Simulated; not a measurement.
**NH3Cl (doublet): trial inputs and their diagnosis at distance N1–H4 along a hydrogen transfer = 1.277 Å**

1 input is run for NH3Cl (doublet) as typed; the log has to tell whether the result can be used and what must change.

Computed with an electronic-structure code, Gaussian basis. Level: the settings change from run to run.

**1. The geometry**

The geometry derives from fragments relaxed apart (PBE0/def2-TZVP) and kept rigid, so it is no stationary point. A hydrogen atom is moved between rigid fragments.

5 atoms, charge 0, spin multiplicity 2.

Atoms are counted from 1 here; the program's logs count them from 0.

Bond lengths: N1–H2 1.012 Å, N1–H3 1.012 Å, N1–H4 1.277 Å, H4–Cl5 1.394 Å. Angles: H2–N1–H3 107.1°, H2–N1–H4 107.1°, H3–N1–H4 107.1°, N1–H4–Cl5 180.0°.

**2. Attempt 1**

in.yaml

```yaml
crystal:
  periodic: [false, false, false]
  atoms:
    - {symbol: N, position_ang: [-1.817386, -0.010862, -0.016905]}
    - {symbol: H, position_ang: [-2.114666, 0.956972, -0.016905]}
    - {symbol: H, position_ang: [-2.114665, -0.413161, 0.863355]}
    - {symbol: H, position_ang: [-0.540386, -0.010861, -0.016905]}
    - {symbol: Cl, position_ang: [0.853614, -0.010861, -0.016905]}
basis:
  gaussian: {orbitals: 6-31G}
magnetization: {spin_polarized: false, initial_magnetization: 1}
correlation: {method: mp2, frozen_orbitals: {"N": 20}}
```

Command:

```bash
$ dft run in.yaml --threads 1 --pin off --events-out ev --progress --plain --max-ram 2393MiB
```

Standard output:

```text
Functional definition: HF
  name "HF"
  cite "Fock, Z. Phys. 61, 126 (1930) doi:10.1007/BF01340294"
  parent pbe
  exchange = exact_x
  correlation = 0
Error: "frozen_orbitals" has no count for H
```

Wall time 0.03 s (1 thread of AMD EPYC 9R45, shared host).

Diagnosis: The run was refused. The frozen-orbital counts are incomplete or too large. To mend it, leave frozen_orbitals out, or give each element a count that its core has.

**3. How the runs ended**

| attempt | level | ended | cause | time |
| --- | --- | --- | --- | --- |
| 1 | MP2 on ROHF/6-31G | refused | the frozen-orbital counts are incomplete or too large | 0.03 s |

1 refused.
